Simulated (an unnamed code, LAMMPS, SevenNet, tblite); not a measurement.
## Wurtzite ZnS (high-temperature phase), elastic constant C12

Reference value: 66.3 GPa (measured, temperature not stated, no zero-point or thermal correction; as tabulated in Grünwald et al. (2012), arXiv:1201.2992).

```csv
level (code),value (GPa),cell (Å³/atom),difference (%)
Stillinger–Weber CdTeZnSeHgS0.sw (LAMMPS),64.3,19.75,-3.0
GFN1-xTB (tblite),38.7,22.48,-42
GFN2-xTB (tblite),34.2,20.99,-48
SevenNet-0,53.5,20.26,-19.3
LDA (unnamed code),65.7,18.58,-0.9
PBE (unnamed code),51.2,20.18,-23
PBEsol (unnamed code),59.6,19.22,-10.1
r²SCAN (unnamed code),58.9,19.59,-11.2
HSE06 (unnamed code),56.0,19.98,-15.5
```

The reference's temperature isn't stated, so close values are not ranked against it. Off by more than 25 %, or 35 % on the side where a correction would as a rule narrow the miss (bounds picked here): GFN2-xTB (-48 %), GFN1-xTB (-42 %).

The measured value isn't corrected to a static lattice, so vibrations enter the comparison. GFN1-xTB, GFN2-xTB: the method was fitted mainly to molecules. GFN1-xTB, GFN2-xTB: the run uses a supercell at the zone centre in place of a k mesh. GFN2-xTB: C11 and C22, equal by symmetry in a hexagonal crystal, come out at 90.8 and 80.5 GPa, so its C12 is rough and its order against GFN1-xTB isn't settled. Each level is taken at its own relaxed cell. Cutoffs and k meshes differ between the levels. The unnamed code's density-functional and Hartree–Fock values are scalar-relativistic unless marked +SOC, with PAW data made under PBE.

Empirical potentials (Stillinger–Weber CdTeZnSeHgS0.sw) are fitted to chosen data: where that held the value shown, agreement is built in, and what lay outside the fit can be far off. Machine-learned potentials (SevenNet-0) are trained on DFT data: a solid inside that data is no test of them.

Differences are worked out from the printed values.

The unnamed code is a program for electronic structure.
